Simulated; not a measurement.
# BHS (singlet): correlated methods under varied settings at distance B1–H3 = 1.594 Å, part 2 of 2

Gaussian basis; the settings change from run to run.

## (7) BCCD on RHF/STO-3G

The input, in.yaml:

```yaml
crystal:
  periodic: [false, false, false]
  atoms:
    - {symbol: B, position_ang: [0.000000, 0.000000, 0.001267]}
    - {symbol: S, position_ang: [0.000000, 0.000000, -1.596533]}
    - {symbol: H, position_ang: [0.000000, 0.000000, 1.595267]}
basis:
  gaussian: {orbitals: STO-3G}
magnetization: {spin_polarized: false}
correlation: {method: bccd, electrons: valence, diis_vectors: 4}
scf: {lower_state_search: light}
```

The run is started by

```bash
dft run in.yaml --threads 1 --pin off --events-out ev --progress --plain --max-ram 2393MiB
```

The program printed:

```text
Functional definition: HF
  name "HF"
  cite "Fock, Z. Phys. 61, 126 (1930) doi:10.1007/BF01340294"
  parent pbe
  exchange = exact_x
  correlation = 0
169 factors; integrals over basis functions are off by at most 4.1e-5 eV
mean field evaluation 1: about -11373.1018 eV, gradient 2.3e1 eV
mean field evaluation 2: about -11373.0944 eV, gradient 2.3e1 eV
mean field evaluation 4: about -11375.4546 eV, gradient 1.8e0 eV
mean field evaluation 8: about -11375.4797 eV, gradient 7.4e-5 eV
mean field evaluation 16: about -11375.4907 eV, gradient 1.2e-1 eV
mean field -11375.47973982 eV, -418.0411698613 hartree, gradient 8.5e-7 eV, S^2 0.000000; 0 other end points of the search recorded, 0 dependent functions left out
6 core orbitals not correlated: weight in the atoms' cores, before any rotation towards them, 1.000 or more for the frozen orbitals, at most 0.000 for the correlated occupied ones
reference -11375.47973982 eV, -418.0411698613 hartree; 5, 5 occupied and 4, 4 virtual orbitals, 169 factors
second order -3.10473519 eV of doubles, -0.00000000 eV of singles
cycle   1  -2.97991437 eV  change    1.2e-1 eV  update   1.4e-1
cycle   2  -3.33823552 eV  change   -3.6e-1 eV  update   7.1e-2
cycle   3  -3.48976811 eV  change   -1.5e-1 eV  update   2.6e-2
cycle   4  -3.49657544 eV  change   -6.8e-3 eV  update   6.3e-3
cycle   5  -3.50561237 eV  change   -9.0e-3 eV  update   2.5e-3
cycle   6  -3.50482726 eV  change    7.9e-4 eV  update   6.2e-4
cycle   7  -3.50440697 eV  change    4.2e-4 eV  update   1.8e-4
cycle   8  -3.50449922 eV  change   -9.2e-5 eV  update   8.3e-5
cycle   9  -3.50451103 eV  change   -1.2e-5 eV  update   2.8e-5
cycle  10  -3.50453642 eV  change   -2.5e-5 eV  update   7.8e-6
cycle  11  -3.50454927 eV  change   -1.3e-5 eV  update   2.2e-6
cycle  12  -3.50455212 eV  change   -2.8e-6 eV  update   1.0e-6
Total energy: -11378.98429194 eV, -418.1699597762 hartree
```

Run time: 0.15 s. Hardware: 1 thread of Arm Neoverse V2, shared host.

From the report: correlation -3.5046 eV; largest double amplitude 0.12.

## (8) BCCD on UHF/6-31G

The input, in.yaml:

```yaml
crystal:
  periodic: [false, false, false]
  atoms:
    - {symbol: B, position_ang: [0.000000, 0.000000, 0.001267]}
    - {symbol: S, position_ang: [0.000000, 0.000000, -1.596533]}
    - {symbol: H, position_ang: [0.000000, 0.000000, 1.595267]}
basis:
  gaussian: {orbitals: 6-31G}
magnetization: {spin_polarized: true, initial_magnetization: 0}
correlation: {method: bccd, electrons: all}
```

The command is unchanged.

The program printed:

```text
Functional definition: HF
  name "HF"
  cite "Fock, Z. Phys. 61, 126 (1930) doi:10.1007/BF01340294"
  parent pbe
  exchange = exact_x
  correlation = 0
298 factors; integrals over basis functions are off by at most 2.7e-4 eV
mean field evaluation 1: about -11500.6247 eV, gradient 1.3e1 eV
mean field evaluation 2: about -11500.6296 eV, gradient 1.3e1 eV
mean field evaluation 4: about -11502.0799 eV, gradient 1.2e0 eV
mean field evaluation 8: about -11502.1044 eV, gradient 6.6e-4 eV
mean field evaluation 16: about -11500.8239 eV, gradient 5.6e0 eV
mean field -11502.10439211 eV, -422.6945400036 hartree, gradient 2.4e-6 eV, S^2 0.000000; 2 other end points of the search recorded, 0 dependent functions left out
reference -11502.10439211 eV, -422.6945400036 hartree; 11, 11 occupied and 13, 13 virtual orbitals, 298 factors
second order -3.38692429 eV of doubles, -0.00000000 eV of singles
cycle   1  -3.44051659 eV  change   -5.4e-2 eV  update   1.1e-1
cycle   2  -3.68318173 eV  change   -2.4e-1 eV  update   4.9e-2
cycle   3  -3.78015052 eV  change   -9.7e-2 eV  update   2.3e-2
cycle   4  -3.78387552 eV  change   -3.7e-3 eV  update   5.1e-3
cycle   5  -3.78624281 eV  change   -2.4e-3 eV  update   1.9e-3
cycle   6  -3.78619559 eV  change    4.7e-5 eV  update   6.4e-4
cycle   7  -3.78601111 eV  change    1.8e-4 eV  update   1.6e-4
cycle   8  -3.78602542 eV  change   -1.4e-5 eV  update   6.1e-5
cycle   9  -3.78603173 eV  change   -6.3e-6 eV  update   1.5e-5
Total energy: -11505.89042383 eV, -422.8336741033 hartree
```

Wall time 0.51 s (1 thread of Arm Neoverse V2, shared host).

From the report: ⟨S²⟩ of the determinant 0.000 (pure singlet: 0.00); correlation -3.7860 eV; largest double amplitude 0.10.

## (9) CASSCF(6,6)/6-31G

The input, in.yaml:

```yaml
crystal:
  periodic: [false, false, false]
  atoms:
    - {symbol: B, position_ang: [0.000000, 0.000000, 0.001267]}
    - {symbol: S, position_ang: [0.000000, 0.000000, -1.596533]}
    - {symbol: H, position_ang: [0.000000, 0.000000, 1.595267]}
basis:
  gaussian: {orbitals: 6-31G, fitting: {mean_field: def2-universal-jkfit}}
correlation: {active_space: {window: {electrons: 6, orbitals: 6}}}
scf: {lower_state_search: full}
output: {forces: true}
```

Same command.

The program printed:

```text
Functional definition: HF
  name "HF"
  cite "Fock, Z. Phys. 61, 126 (1930) doi:10.1007/BF01340294"
  parent pbe
  exchange = exact_x
  correlation = 0
221 factors; integrals over basis functions are off by at most 1.1e-1 eV
mean field evaluation 1: about -11500.6307 eV, gradient 1.8e1 eV
mean field evaluation 2: about -11501.4937 eV, gradient 1.4e1 eV
mean field evaluation 4: about -11502.1036 eV, gradient 2.4e-1 eV
mean field evaluation 8: about -11502.1043 eV, gradient 2.8e-6 eV
mean field -11502.10425996 eV, -422.6945351474 hartree, gradient 2.8e-6 eV, S^2 0.000000; 0 other end points of the search recorded, 0 dependent functions left out
reference -11502.10425996 eV, -422.6945351474 hartree; 11, 11 occupied and 13, 13 virtual orbitals, 221 factors
state -11504.06580499 eV, -422.7666205974 hartree
the calculation of the forces begins
Total energy: -11504.06580499 eV, -422.7666205974 hartree
Atom 0 at     0.000000     0.000000     0.001267 Å, force    -0.000000     0.000000     5.915988 eV/Å
Atom 1 at     0.000000     0.000000    -1.596533 Å, force     0.000000    -0.000000    -1.987160 eV/Å
Atom 2 at     0.000000     0.000000     1.595267 Å, force     0.000000    -0.000000    -3.928827 eV/Å
Dipole moment:     0.000000     0.000000     0.276007 e Å
```

Wall time 0.33 s (1 thread of Arm Neoverse V2, shared host).

From the report: 400 determinants; active occupations 1.94, 1.94, 1.94, 0.06, 0.06, 0.06.

## (10) BCCD(T) on RHF/cc-pVTZ-DK

The input, in.yaml:

```yaml
crystal:
  periodic: [false, false, false]
  atoms:
    - {symbol: B, position_ang: [0.000000, 0.000000, 0.001267]}
    - {symbol: S, position_ang: [0.000000, 0.000000, -1.596533]}
    - {symbol: H, position_ang: [0.000000, 0.000000, 1.595267]}
basis:
  gaussian: {orbitals: cc-pVTZ-DK}
magnetization: {spin_polarized: false}
correlation: {method: bccd_t, electrons: outside_noble_gas}
output: {forces: true}
```

Same command.

The program printed:

```text
Functional definition: HF
  name "HF"
  cite "Fock, Z. Phys. 61, 126 (1930) doi:10.1007/BF01340294"
  parent pbe
  exchange = exact_x
  correlation = 0
452 factors; integrals over basis functions are off by at most 1.3e-3 eV
mean field evaluation 1: about -11533.0185 eV, gradient 1.5e1 eV
mean field evaluation 2: about -11533.0232 eV, gradient 1.5e1 eV
mean field evaluation 4: about -11534.0538 eV, gradient 2.1e0 eV
mean field evaluation 8: about -11534.0811 eV, gradient 1.6e-4 eV
mean field evaluation 16: about -11534.0797 eV, gradient 4.6e-1 eV
mean field -11534.08105146 eV, -423.8696605602 hartree, gradient 2.3e-6 eV, S^2 0.000000; 0 other end points of the search recorded, 0 dependent functions left out
6 core orbitals not correlated: weight in the atoms' cores, before any rotation towards them, 1.000 or more for the frozen orbitals, at most 0.000 for the correlated occupied ones
reference -11534.08105146 eV, -423.8696605602 hartree; 5, 5 occupied and 67, 67 virtual orbitals, 452 factors
second order -7.25013246 eV of doubles, -0.00000000 eV of singles
cycle   1  -7.50756058 eV  change   -2.6e-1 eV  update   8.9e-2
cycle   2  -7.73880213 eV  change   -2.3e-1 eV  update   3.5e-2
cycle   3  -7.83314200 eV  change   -9.4e-2 eV  update   2.0e-2
cycle   4  -7.83087116 eV  change    2.3e-3 eV  update   5.2e-3
cycle   5  -7.82902286 eV  change    1.8e-3 eV  update   1.8e-3
cycle   6  -7.82931566 eV  change   -2.9e-4 eV  update   5.3e-4
cycle   7  -7.82916041 eV  change    1.6e-4 eV  update   1.5e-4
cycle   8  -7.82918422 eV  change   -2.4e-5 eV  update   4.5e-5
cycle   9  -7.82919610 eV  change   -1.2e-5 eV  update   1.5e-5
cycle  10  -7.82919110 eV  change    5.0e-6 eV  update   4.3e-6
perturbative correction -0.48094555 eV, -0.0176744231 hartree
the calculation of the forces begins
Total energy: -11542.39118812 eV, -424.1750524495 hartree
Relativity: scalar
Atom 0 at     0.000000     0.000000     0.001267 Å, force    -0.000000    -0.000000     4.960643 eV/Å
Atom 1 at     0.000000     0.000000    -1.596533 Å, force    -0.000000    -0.000000    -0.696949 eV/Å
Atom 2 at     0.000000     0.000000     1.595267 Å, force    -0.000000    -0.000000    -4.263695 eV/Å
Dipole moment:     0.000000     0.000000     0.215197 e Å
```

Wall time 5.5 s (1 thread of Arm Neoverse V2, shared host); peak memory 0.28 GiB.

From the report: correlation -8.3101 eV; largest double amplitude 0.07.

## (11) The runs in one table

Where basis and cores are those of an earlier FCI/6-31G run (-11506.0273 eV), and the state is the same kind, the miss against it is given.

| level | correlated | functions | energy (eV) | from FCI (meV) | time |
| --- | --- | --- | --- | --- | --- |
| CCSD(T) on RHF/cc-pVTZ | outside noble gas | 78 | -11512.7970 |  | 4.3 s |
| BCCD on RHF/6-31G | all | 24 | -11505.8904 |  | 0.24 s |
| BCCD on UHF/6-31G | outside noble gas | 24 | -11505.7856 | 241.7 | 0.63 s |
| CASSCF(6,3)/6-31G* |  | 36 | -11503.2905 |  | 0.78 s |
| CASSCF(10,6)/6-31G |  | 24 | -11502.5290 | 3498.3 | 0.84 s |
| BCCD on RHF/STO-3G | valence | 15 | -11378.9843 |  | 0.15 s |
| BCCD on UHF/6-31G | all | 24 | -11505.8904 |  | 0.51 s |
| CASSCF(6,6)/6-31G |  | 24 | -11504.0658 | 1961.5 | 0.33 s |
| BCCD(T) on RHF/cc-pVTZ-DK | outside noble gas | 78 | -11542.3912 |  | 5.5 s |

## (12) Outcome

What follows sums up all 2 parts.

```
quantity                             value
    runs                                 9
quickest        BCCD on RHF/STO-3G, 0.15 s
 slowest  BCCD(T) on RHF/cc-pVTZ-DK, 5.5 s
```

Total energies in different bases, with other cores or another treatment of relativity can't be set against each other. BCCD(T) on RHF/cc-pVTZ-DK took 37 times as long as BCCD on RHF/STO-3G; the jobs differ in more than the method. Hartree-Fock, CASSCF and CASCI lack dynamic correlation by design.
